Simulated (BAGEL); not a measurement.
# CH3F (fluoromethane) at B3LYP/def2-TZVPP (density fitting with qzvpp-jkfit)

Aim: the energy change on altering one bond length of CH3F (fluoromethane) at B3LYP/def2-TZVPP (density fitting with qzvpp-jkfit), from 2 runs. 

The results are computed with BAGEL 1.2.2.

7 further runs of the same task are left out: 5 that didn't finish, 2 set aside as unsound or not needed. Runs told in other sessions of the task aren't counted.

**What was measured.**

From NIST CCCBDB, for the gas: dipole moment 1.85 D.

The runs below are set against these values where they give the same quantity.

## 1. The system as given

CH3F: 5 atoms, total charge 0, spin state singlet. SMILES: `CF`. Geometry: relaxed at PBE0-D4/def2-TZVP.

Bond lengths: C1–F2 1.376 Å, C1–H3 1.092 Å, C1–H4 1.092 Å, C1–H5 1.092 Å. Angles: F2–C1–H3 109.1°, F2–C1–H4 109.1°, F2–C1–H5 109.1°, H3–C1–H4 109.9°, H3–C1–H5 109.9°, H4–C1–H5 109.9°.

## 2. The energy at B3LYP/def2-TZVPP (density fitting with qzvpp-jkfit)

File input.json:

```json
{ "bagel" : [

{
  "title" : "molecule",
  "basis" : "tzvpp",
  "df_basis" : "qzvpp-jkfit",
  "angstrom" : true,
  "geometry" : [
    { "atom" : "C", "xyz" : [   -0.050700,    0.032900,    0.007800 ] },
    { "atom" : "F", "xyz" : [    1.094100,   -0.710500,   -0.168600 ] },
    { "atom" : "H", "xyz" : [   -0.918700,   -0.626900,   -0.058000 ] },
    { "atom" : "H", "xyz" : [   -0.104800,    0.796000,   -0.772000 ] },
    { "atom" : "H", "xyz" : [   -0.019800,    0.508500,    0.990700 ] }
  ]
},
{ "title" : "ks", "xc_func" : "b3lyp" },
{ "title" : "print", "file" : "orbitals.molden", "orbitals" : true }

]}
```

Launch:

```sh
$ BAGEL_NUM_THREADS=1 BAGEL input.json > input.out
```

The program printed:

```text
* using 1 threads per process

  ===============================================================
  ===============================================================

  *** Geometry ***

  { "atom" : "C", "xyz" : [     -0.095809,      0.062172,      0.014740 ] },
  { "atom" : "F", "xyz" : [      2.067549,     -1.342650,     -0.318608 ] },
  { "atom" : "H", "xyz" : [     -1.736091,     -1.184669,     -0.109604 ] },
  { "atom" : "H", "xyz" : [     -0.198043,      1.504222,     -1.458869 ] },
  { "atom" : "H", "xyz" : [     -0.037417,      0.960926,      1.872152 ] },

  Number of auxiliary basis functions:      206

  Since a DF basis is specified, we compute 2- and 3-index integrals:
    o Being stored without compression. Storage requirement is 0.018 GB

  Number of basis functions:      104
  Number of electrons      :       18

    * METHOD: MOLECULE                             0.06

  *** Kohn-Sham DFT ***

    * Removing 7047 points whose weight is below 1.00e-10
    * Grid points: 67483

  === Nuclear Repulsion ===
    37.4512500556

       - DIIS with orbital gradients will be used.

  === KS iteration (b3lyp / tzvpp) ===
      0       -117.86321656          0.17249259           0.17
      1       -111.38108107          0.13631762           0.18
      2       -115.96401399          0.25527597           0.18
      3       -130.90586206          0.15531798           0.18
      4       -135.02467493          0.12307879           0.17
      5       -136.19528259          0.10791758           0.18
      6       -137.41591796          0.08777779           0.18
      7       -133.15666526          0.12227792           0.18
      8       -139.76183293          0.01173639           0.17
      9       -139.80404001          0.00361907           0.18
     10       -139.80805130          0.00074515           0.18
     11       -139.80818289          0.00011092           0.19
     12       -139.80818534          0.00004563           0.18
     13       -139.80818583          0.00000325           0.18
     14       -139.80818584          0.00000056           0.18
     15       -139.80818584          0.00000019           0.18
     16       -139.80818584          0.00000005           0.19
     17       -139.80818584          0.00000001           0.18
    * SCF iteration converged.

    * Permanent dipole moment:
           (    0.587729,    -0.381635,    -0.090562) a.u.

    * METHOD: KS                                   3.50

    * METHOD: PRINT                                0.02

  ===============================================================
```

Run time: 3.9 s. Hardware: 1 thread of Arm Neoverse V2, shared host; peak memory 0.32 GiB.

## 3. The distorted shape

File calc.json:

```json
{ "bagel": [

{
  "title": "molecule",
  "basis": "tzvpp",
  "df_basis": "qzvpp-jkfit",
  "angstrom": true,
  "geometry": [
    { "atom": "C", "xyz": [   -0.034471,   -0.196017,    0.241726 ] },
    { "atom": "F", "xyz": [    1.110329,   -0.939417,    0.065326 ] },
    { "atom": "H", "xyz": [   -0.902471,   -0.855817,    0.175926 ] },
    { "atom": "H", "xyz": [   -0.104800,    0.796000,   -0.772000 ] },
    { "atom": "H", "xyz": [   -0.003571,    0.279583,    1.224626 ] }
  ]
},
{ "title": "ks", "xc_func": "b3lyp" },
{ "title": "print", "file": "orbitals.molden", "orbitals": true }

]}
```

Launch:

```sh
$ BAGEL_NUM_THREADS=1 BAGEL calc.json > calc.out
```

The program printed:

```text
* using 1 threads per process

  ===============================================================
  ===============================================================

  *** Geometry ***

  { "atom" : "C", "xyz" : [     -0.065141,     -0.370418,      0.456796 ] },
  { "atom" : "F", "xyz" : [      2.098218,     -1.775241,      0.123448 ] },
  { "atom" : "H", "xyz" : [     -1.705423,     -1.617260,      0.332452 ] },
  { "atom" : "H", "xyz" : [     -0.198043,      1.504222,     -1.458869 ] },
  { "atom" : "H", "xyz" : [     -0.006748,      0.528335,      2.314208 ] },

  Number of auxiliary basis functions:      206

  Since a DF basis is specified, we compute 2- and 3-index integrals:
    o Being stored without compression. Storage requirement is 0.018 GB

  Number of basis functions:      104
  Number of electrons      :       18

    * METHOD: MOLECULE                             0.06

  *** Kohn-Sham DFT ***

    * Removing 6620 points whose weight is below 1.00e-10
    * Grid points: 67910

  === Nuclear Repulsion ===
    36.4314376550

       - DIIS with orbital gradients will be used.

  === KS iteration (b3lyp / tzvpp) ===
      0       -117.77677025          0.16948199           0.19
      1       -111.07988418          0.12854912           0.19
      2       -116.38949975          0.24731087           0.19
      3       -130.32929714          0.15306443           0.18
      4       -134.42956708          0.12319871           0.18
      5       -135.50211280          0.11005270           0.18
      6       -136.72982183          0.09457157           0.18
      7       -130.82636960          0.13032805           0.19
      8       -139.62872371          0.02044453           0.19
      9       -139.76269054          0.00531608           0.18
     10       -139.76998422          0.00248890           0.18
     11       -139.77155898          0.00023487           0.18
     12       -139.77157711          0.00007460           0.18
     13       -139.77157862          0.00000421           0.19
     14       -139.77157862          0.00000081           0.18
     15       -139.77157862          0.00000010           0.18
     16       -139.77157862          0.00000002           0.18
     17       -139.77157862          0.00000001           0.18
    * SCF iteration converged.

    * Permanent dipole moment:
           (    0.556705,    -0.273263,    -0.181304) a.u.

    * METHOD: KS                                   3.60

    * METHOD: PRINT                                0.02

  ===============================================================
```

Wall time 3.9 s (1 thread of Arm Neoverse V2, shared host); peak memory 0.32 GiB.

## 4. Summary of results

At B3LYP/def2-TZVPP (density fitting with qzvpp-jkfit):

| quantity | value |
| --- | --- |
| first shape: total energy | -139.80819 Eh |
| first shape: dipole moment | 1.80 D |
| first shape: HOMO energy | -9.56 eV |
| first shape: LUMO energy | 1.29 eV |
| first shape: HOMO–LUMO gap | 10.85 eV |
| distorted shape: total energy | -139.77158 Eh |
| distorted shape: dipole moment | 1.64 D |
| distorted shape: HOMO energy | -9.03 eV |
| distorted shape: LUMO energy | 0.35 eV |
| distorted shape: HOMO–LUMO gap | 9.38 eV |
| energy change with the C1–H4 bond stretched from 1.092 to 1.420 Å | 0.996 eV |

With the C1–H4 bond stretched from 1.092 to 1.420 Å the energy rises by 1.00 eV (96.1 kJ/mol). The first shape isn't relaxed at this level, so the change isn't measured from a minimum. Experiment gives 1.85 D for the dipole moment (NIST CCCBDB), so the computed value is 0.05 D (2.9 %) too low.
